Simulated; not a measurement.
# NH+ (doublet): inputs that go wrong

3 inputs are run for NH+ (doublet) as typed; the log has to tell whether the result can be used and what must change.

The runs use an electronic-structure code, Gaussian basis; the settings change from run to run.

21 further runs of the same task are left out: 9 that didn't finish, 12 set aside as unsound or not needed.

### 1 The system

The geometry is a PBE0/def2-TZVP stationary point (not a proven minimum) of the parent state, kept for this charge and spin.

2 atoms, charge 1, spin multiplicity 2.

Atoms are counted from 1 here; the program's logs count them from 0.

Bond lengths: N1–H2 1.040 Å.

### 2 Attempt 1

File in.yaml:

```yaml
crystal:
  periodic: [false, false, false]
  atoms:
    - {symbol: N, position_ang: [0.000000, 0.000000, 0.000000]}
    - {symbol: H, position_ang: [0.000000, 0.000000, 1.039652]}
basis:
  gaussian: {orbitals: "6-31G*"}
total_charge: 1
magnetization: {spin_polarized: false, initial_magnetization: 1}
correlation: {method: ccsd_t, frozen_orbitals: {"N": 20}}
scf: {omitted_lower_state_checks: [cluster_reference]}
output: {forces: true}
```

Launch:

```sh
dft run in.yaml --threads 1 --pin off --events-out ev --progress --plain --max-ram 2393MiB
```

The program printed:

```text
Functional definition: HF
  name "HF"
  cite "Fock, Z. Phys. 61, 126 (1930) doi:10.1007/BF01340294"
  parent pbe
  exchange = exact_x
  correlation = 0
these checks for a lower state are left out or cut short: cluster_reference
Error: "frozen_orbitals" has no count for H
```

Run time: 0.03 s. Hardware: 1 thread of Arm Neoverse V2, shared host.

What is wrong: The run was refused. The frozen-orbital counts are incomplete or too large. Cure: leave frozen_orbitals out, or give each element a count that its core has.

### 3 Attempt 2

File in.yaml:

```yaml
crystal:
  periodic: [false, false, false]
  atoms:
    - {symbol: N, position_ang: [0.000000, 0.000000, 0.000000]}
    - {symbol: H, position_ang: [0.000000, 0.000000, 1.039652]}
basis:
  gaussian: {orbitals: aug-cc-pVDZ}
total_charge: 1
magnetization: {spin_polarized: false, initial_magnetization: 1}
correlation: {method: ccsd_t, frozen_orbitals: {"N": 9}}
accuracy: high
```

Launched as before.

The program printed:

```text
Functional definition: HF
  name "HF"
  cite "Fock, Z. Phys. 61, 126 (1930) doi:10.1007/BF01340294"
  parent pbe
  exchange = exact_x
  correlation = 0
Error: "frozen_orbitals" has no count for H
```

It took 0.03 s on 1 thread of Arm Neoverse V2, shared host.

Diagnosis: The run was refused. The frozen-orbital counts are incomplete or too large. Fix: leave frozen_orbitals out, or give each element a count that its core has.

### 4 Attempt 3

File in.yaml:

```yaml
crystal:
  periodic: [false, false, false]
  atoms:
    - {symbol: N, position_ang: [0.000000, 0.000000, 0.000000]}
    - {symbol: H, position_ang: [0.000000, 0.000000, 1.039652]}
basis:
  gaussian: {orbitals: aug-cc-pVDZ}
total_charge: 1
correlation: {method: fic_mrcisd_q, electrons: valence, active_space: {window: {electrons: 3, orbitals: 3}}}
scf: {lower_state_search: off}
magnetization: {spin_polarized: true, initial_magnetization: 1}
```

The command is unchanged.

The program printed:

```text
Error: invalid value for `correlation.active_space`: it starts from restricted Hartree–Fock orbitals; set hamiltonian.xc: hf without magnetization.spin_polarized
```

Run time: 0.03 s. Hardware: 1 thread of Arm Neoverse V2, shared host.

**Diagnosis.** The run was refused. An active space is asked on unrestricted orbitals. Cure: drop spin_polarized: true.

### 5 How the runs ended

```tsv
attempt	level	ended	cause	time
1	CCSD(T) on ROHF/6-31G*	refused	the frozen-orbital counts are incomplete or too large	0.03 s
2	CCSD(T) on ROHF/aug-cc-pVDZ	refused	the frozen-orbital counts are incomplete or too large	0.03 s
3	MRCISD+Q(3,3)/aug-cc-pVDZ	refused	an active space is asked on unrestricted orbitals	0.03 s
```

3 refused.
